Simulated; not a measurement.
# Al₂H (doublet): the correlation ladder at angle Al2–Al1–H3 = 107.6°, cc-pVDZ, part 2 of 2

Gaussian basis; cc-pVDZ, core rule «outside noble gas», up to 10 orbitals frozen. The steps go on from the part before.

**7. CCSDT(Q) on ROHF**

The input, in.yaml:

```yaml
crystal:
  periodic: [false, false, false]
  atoms:
    - {symbol: Al, position_ang: [-0.793548, 0.000000, 1.036328]}
    - {symbol: Al, position_ang: [0.787467, 0.000000, -1.123854]}
    - {symbol: H, position_ang: [0.162779, 0.000000, 2.342983]}
basis:
  gaussian: {orbitals: cc-pVDZ}
magnetization: {spin_polarized: false, initial_magnetization: 1}
correlation: {method: ccsdt_q, electrons: outside_noble_gas}
```

Run with:

```bash
> dft run in.yaml --threads 1 --pin off --events-out ev --progress --plain --max-ram 2393MiB
```

Log, cut to the lines that bear on the results:

```text
Functional definition: HF
  name "HF"
  cite "Fock, Z. Phys. 61, 126 (1930) doi:10.1007/BF01340294"
  parent pbe
[...]
760 factors; integrals over basis functions are off by at most 2.2e-7 eV
[...]
mean field -13179.49964812 eV, -484.3376786828 hartree, gradient 2.2e-6 eV, S^2 0.750000; 15 other end points of the search recorded, 0 dependent functions left out
[...]
determinant -13179.49964812 eV, -484.3376786828 hartree, with singles and doubles -13183.09556939 eV, -484.4698263521 hartree
determinant -13179.28215035 eV, -484.3296857869 hartree, with singles and doubles -13183.02029194 eV, -484.4670599569 hartree
determinant -13178.34421232 eV, -484.2952172002 hartree, with singles and doubles -13182.09922095 eV, -484.4332112220 hartree
determinant -13177.29958115 eV, -484.2568277127 hartree, with singles and doubles -13181.24462222 eV, -484.4018052981 hartree
[...]
determinant -13176.90441918 eV, -484.2423057781 hartree, with singles and doubles -13180.99157603 eV, -484.3925060220 hartree
determinant -13179.49964812 eV, -484.3376786828 hartree, with singles and doubles -13183.10603320 eV, -484.4702108899 hartree
determinant -13179.28215035 eV, -484.3296857869 hartree, with singles and doubles -13183.01982235 eV, -484.4670426997 hartree
[...]
unrestricted determinant -13179.81095732 eV, -484.3491190849 hartree, S^2 1.1801
10 core orbitals not correlated: weight in the atoms' cores, before any rotation towards them, 1.000 or more for the frozen orbitals, at most 0.000 for the correlated occupied ones
reference -13179.49964812 eV, -484.3376786828 hartree; 4, 3 occupied and 27, 28 virtual orbitals, 760 factors
second order -2.51148828 eV of doubles, -0.05810036 eV of singles
cycle   1  -3.18730311 eV  change   -6.2e-1 eV  update   9.9e-2
[...]
cycle  26  -3.77353890 eV  change   -3.9e-7 eV  update   3.3e-7
perturbative correction -0.00857061 eV, -0.0003149642 hartree
Total energy: -13183.28175764 eV, -484.4766686438 hartree
```

It took 15 s on 1 thread of Arm Neoverse V1, shared host.

From the report: correlation -3.7821 eV; T1 0.105; largest double amplitude 0.13.

**8. CCSDT(Q) on UHF**

Edit in.yaml of step 7 so:

```diff
@@ -8,3 +8,3 @@
   gaussian: {orbitals: cc-pVDZ}
-magnetization: {spin_polarized: false, initial_magnetization: 1}
+magnetization: {spin_polarized: true, initial_magnetization: 1}
 correlation: {method: ccsdt_q, electrons: outside_noble_gas}
```

Same command.

Log, cut to the lines that bear on the results:

```text
Functional definition: HF
  name "HF"
  cite "Fock, Z. Phys. 61, 126 (1930) doi:10.1007/BF01340294"
  parent pbe
[...]
760 factors; integrals over basis functions are off by at most 2.2e-7 eV
[...]
mean field -13179.81095732 eV, -484.3491190849 hartree, gradient 1.8e-6 eV, S^2 1.180063; 36 other end points of the search recorded, 0 dependent functions left out
determinant -13179.81095732 eV, -484.3491190849 hartree, with singles and doubles -13183.08225577 eV, -484.4693370854 hartree
determinant -13179.80395757 eV, -484.3488618488 hartree, with singles and doubles -13183.11067945 eV, -484.4703816363 hartree
determinant -13179.64471852 eV, -484.3430099216 hartree, with singles and doubles -13182.94667547 eV, -484.4643546014 hartree
determinant -13179.59909849 eV, -484.3413334163 hartree, with singles and doubles -13182.91209656 eV, -484.4630838500 hartree
[...]
determinant -13179.59909849 eV, -484.3413334163 hartree, with singles and doubles -13182.95962532 eV, -484.4648304995 hartree
determinant -13179.35401751 eV, -484.3323268563 hartree, with singles and doubles -13183.02030033 eV, -484.4670602651 hartree
determinant -13179.35050466 eV, -484.3321977617 hartree, with singles and doubles -13183.02309901 eV, -484.4671631146 hartree
10 core orbitals not correlated: weight in the atoms' cores, before any rotation towards them, 1.000 or more for the frozen orbitals, at most 0.000 for the correlated occupied ones
reference -13179.80395757 eV, -484.3488618488 hartree; 4, 3 occupied and 27, 28 virtual orbitals, 760 factors
second order -2.25126279 eV of doubles, -0.00000000 eV of singles
cycle   1  -2.83161564 eV  change   -5.8e-1 eV  update   9.7e-2
[...]
cycle  29  -3.47017118 eV  change    7.9e-8 eV  update   7.0e-7
perturbative correction -0.00778880 eV, -0.0002862332 hartree
Total energy: -13183.28191755 eV, -484.4766745206 hartree
```

It took 24 s on 1 thread of Arm Neoverse V1, shared host.

From the report: ⟨S²⟩ of the determinant 1.074 (pure doublet: 0.75); correlation -3.4780 eV; T1 0.079; largest double amplitude 0.11.

**9. CASSCF and MRCISD+Q, 3 electrons in 3 orbitals**

Edit in.yaml of step 8 so:

```diff
@@ -8,3 +8,3 @@
   gaussian: {orbitals: cc-pVDZ}
-magnetization: {spin_polarized: true, initial_magnetization: 1}
-correlation: {method: ccsdt_q, electrons: outside_noble_gas}
+magnetization: {spin_polarized: false, initial_magnetization: 1}
+correlation: {method: fic_mrcisd_q, electrons: outside_noble_gas, active_space: {window: {electrons: 3, orbitals: 3}}}
```

Same command.

Log, cut to the lines that bear on the results:

```text
Functional definition: HF
  name "HF"
  cite "Fock, Z. Phys. 61, 126 (1930) doi:10.1007/BF01340294"
  parent pbe
[...]
406 factors; integrals over basis functions are off by at most 1.1e-3 eV
[...]
mean field -13179.49963077 eV, -484.3376780452 hartree, gradient 2.3e-6 eV, S^2 0.750000; 10 other end points of the search recorded, 0 dependent functions left out
reference -13179.49963077 eV, -484.3376780452 hartree; 14, 13 occupied and 27, 28 virtual orbitals, 406 factors
state -13179.96143941 eV, -484.3546491996 hartree
contracted CI cycle   1: correlation 0.00000000 eV, 0.0000000000 hartree, residual 1.01e1 eV
contracted CI cycle   2: correlation -2.77455356 eV, -0.1019629625 hartree, residual 1.92e0 eV
contracted CI cycle   3: correlation -2.90881955 eV, -0.1068971468 hartree, residual 6.89e-1 eV
contracted CI cycle   4: correlation -2.92712075 eV, -0.1075697037 hartree, residual 2.74e-1 eV
contracted CI cycle   5: correlation -2.92993372 eV, -0.1076730782 hartree, residual 1.12e-1 eV
contracted CI cycle   6: correlation -2.93047056 eV, -0.1076928067 hartree, residual 5.62e-2 eV
contracted CI cycle   7: correlation -2.93060540 eV, -0.1076977622 hartree, residual 2.74e-2 eV
contracted CI cycle   8: correlation -2.93063688 eV, -0.1076989190 hartree, residual 1.37e-2 eV
contracted CI cycle   9: correlation -2.93064401 eV, -0.1076991808 hartree, residual 6.29e-3 eV
contracted CI cycle  10: correlation -2.93064572 eV, -0.1076992438 hartree, residual 3.32e-3 eV
contracted CI cycle  11: correlation -2.93064623 eV, -0.1076992626 hartree, residual 1.74e-3 eV
contracted CI cycle  12: correlation -2.93064637 eV, -0.1076992678 hartree, residual 8.82e-4 eV
state -13179.96143941 eV, -484.3546491996 hartree; corrected -13183.23301968 eV, -484.4748775569 hartree
Total energy: -13183.23301968 eV, -484.4748775569 hartree
```

It took 2.4 s on 1 thread of Arm Neoverse V1, shared host.

From the report: 9 determinants; active occupations 1.89, 1.00, 0.11.

**10. CASSCF and NEVPT2, 3 electrons in 3 orbitals**

Edit in.yaml of step 9 so:

```diff
@@ -9,2 +9,2 @@
 magnetization: {spin_polarized: false, initial_magnetization: 1}
-correlation: {method: fic_mrcisd_q, electrons: outside_noble_gas, active_space: {window: {electrons: 3, orbitals: 3}}}
+correlation: {method: sc_nevpt2, electrons: outside_noble_gas, active_space: {window: {electrons: 3, orbitals: 3}}}
```

The command is unchanged.

Log:

```text
Functional definition: HF
  name "HF"
  cite "Fock, Z. Phys. 61, 126 (1930) doi:10.1007/BF01340294"
  parent pbe
  exchange = exact_x
  correlation = 0
406 factors; integrals over basis functions are off by at most 1.1e-3 eV
mean field evaluation 1: about -13178.5863 eV, gradient 7.7e0 eV
mean field evaluation 2: about -13178.5884 eV, gradient 7.7e0 eV
mean field evaluation 4: about -13179.2621 eV, gradient 1.0e0 eV
mean field evaluation 8: about -13179.2821 eV, gradient 5.6e-3 eV
mean field evaluation 16: about -13179.2977 eV, gradient 2.2e-1 eV
mean field evaluation 32: about -13179.2831 eV, gradient 1.2e-1 eV
mean field evaluation 64: about -13179.4717 eV, gradient 4.3e-1 eV
mean field -13179.49963077 eV, -484.3376780452 hartree, gradient 2.3e-6 eV, S^2 0.750000; 10 other end points of the search recorded, 0 dependent functions left out
reference -13179.49963077 eV, -484.3376780452 hartree; 14, 13 occupied and 27, 28 virtual orbitals, 406 factors
state -13179.96143941 eV, -484.3546491996 hartree
state -13179.96143941 eV, -484.3546491996 hartree; corrected -13182.20082215 eV, -484.4369449974 hartree
Total energy: -13182.20082215 eV, -484.4369449974 hartree
```

Wall time 2.3 s (1 thread of Arm Neoverse V1, shared host).

From the report: 9 determinants; active occupations 1.89, 1.00, 0.11.

**11. Misses and costs**

The yardstick is UCCSDT(Q), where the cluster series has nearly closed. Rows without a time come out of other runs: HF, MP2 and CCSD of CCSD(T), CCSDT of CCSDT(Q), CASSCF and MRCISD of the multireference runs.

Differences are taken before rounding.

```csv
method,energy from the lowest RHF (meV),from UCCSDT(Q) (meV),time
RHF,0.0,+3782.3,
UHF,-311.3,+3471.0,2.7 s
RMP2,-2569.5,+1212.7,
UMP2,-2555.5,+1226.8,
CISD,-3286.5,+495.8,1.3 s
RCCSD,-3606.4,+175.9,
UCCSD,-3615.9,+166.4,
RCCSD(T),-3728.2,+54.1,6 s
UCCSD(T),-3727.5,+54.7,12 s
BCCD(T),-3732.5,+49.8,6 s
RCCSDT,-3773.6,+8.7,
UCCSDT,-3774.5,+7.8,
RCCSDT(Q),-3782.1,+0.2,15 s
UCCSDT(Q),-3782.3,0,24 s
CASSCF pair,-461.8,+3320.5,
NEVPT2 pair,-2701.2,+1081.1,2.3 s
MRCISD pair,-3392.5,+389.8,
MRCISD+Q pair,-3733.4,+48.9,2.4 s
```

Among the levels timed on like hardware and quicker than the yardstick, those that no quicker one beats, quickest first: CISD (1.3 s, +495.8 meV); MRCISD+Q pair (2.4 s, +48.9 meV); RCCSDT(Q) (15 s, +0.2 meV).

**12. Results**

This closing draws on all 2 parts.

| quantity | value |
| --- | --- |
| UCCSDT(Q) below the RHF energy | -3.7823 eV |
| RMP2 from UCCSDT(Q) | +1212.7 meV |
| UMP2 from UCCSDT(Q) | +1226.8 meV |
| RCCSD from UCCSDT(Q) | +175.9 meV |
| RCCSD(T) from UCCSDT(Q) | +54.1 meV |
| UCCSD(T) from UCCSDT(Q) | +54.7 meV |
| RCCSDT(Q) from UCCSDT(Q) | +0.2 meV |
| NEVPT2 pair from UCCSDT(Q) | +1081.1 meV |
| MRCISD+Q pair from UCCSDT(Q) | +48.9 meV |
| levels within 1 kcal/mol (43 meV) | RCCSDT, UCCSDT, RCCSDT(Q) |
| T1 diagnostic | 0.092 |

In words: RCCSD(T) misses by +54.1 meV, 1.4 % of the correlation energy. Of the multireference levels listed MRCISD+Q pair comes nearest in total energy (+48.9 meV), which doesn't show that its space is the better one. Coupled cluster took another determinant than the lowest Hartree-Fock one. These misses are within one basis, not against nature; the frozen cores of restricted and unrestricted runs differ, which can shift their rows.

For cost: RCCSDT(Q) gets within 0.2 meV in 15 s, where UCCSDT(Q) took 24 s; the quickest level in the cost chart, CISD, takes 1.3 s and misses by 495.8 meV.
